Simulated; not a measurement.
Results of PBEsol (plane waves, PAW) for chalcopyrite AgGaS₂.

Settings: plane-wave cutoff 520 eV, 8×8×8 k mesh, Fermi–Dirac smearing 0.01 eV, no spin polarisation, scalar-relativistic PAW data made under PBE.

Results at a series of volumes:

```tsv
V (Å³/atom)	E − E_lowest (meV/atom)
20.118	8.19
20.537	1.97
20.956	0.00
21.375	1.82
21.794	7.01
```

Problem. What bulk modulus B0 and pressure derivative B′ does a third-order Birch–Murnaghan fit give?

Solution. V0 = 20.956 Å³/atom, B0 = 72.3 GPa, B′ = 4.8 (fit to the energies at full precision).

Shape and atoms are relaxed at each volume.

Measured, for comparison: bulk modulus 67 GPa (temperature not stated, no zero-point or thermal correction, our sources range from 60.0 to 72.2; as tabulated in Toher et al. (2017), arXiv:1611.05714). Computed (rounded) less measured: bulk modulus not scored (sources differ). A static lattice is as a rule a little smaller and stiffer than an uncorrected measurement, which can account for part of this.

Note: the bulk modulus comes from volumes at which shape and atoms were relaxed.

Computed values are for the static lattice.

The result took around 28 core-minutes (rough).
